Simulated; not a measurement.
In PBE+D3(BJ) (plane waves, PAW), TiSe₂ in the CdI2 type structure (P-3m1) relaxes to a = 3.482 Å, c = 5.864 Å. Ti has 6 nearest neighbours from 2.54 Å (octahedral); Se has 3 nearest neighbours from 2.54 Å (trigonal pyramidal). Its formation energy from the elements is -1.12 eV/atom, with no fitted shifts.

Electronic character: metallic (no gap). Gap from PBE+D3(BJ) with spin–orbit coupling: none (metallic).

An equation-of-state fit gives a bulk modulus of 39.4 GPa.

Measured, for comparison: a (Å) 3.536 [temperature not stated; as given in Torbjörn Björkman, The Journal of Chemical Physics (2014), arXiv:1406.2436] against 3.482; c (Å) 5.996 [temperature not stated; as given in Torbjörn Björkman, The Journal of Chemical Physics (2014), arXiv:1406.2436] against 5.864. The calculation is for a static lattice.

The cell was relaxed with PBE+D3(BJ) under the symmetry of its start. No spin polarisation was allowed. The references are the lowest solids computed at this level, not always the standard phases. Spin–orbit coupling is left out wherever it is not named.

Potentials: the later of the program's two PAW sets.
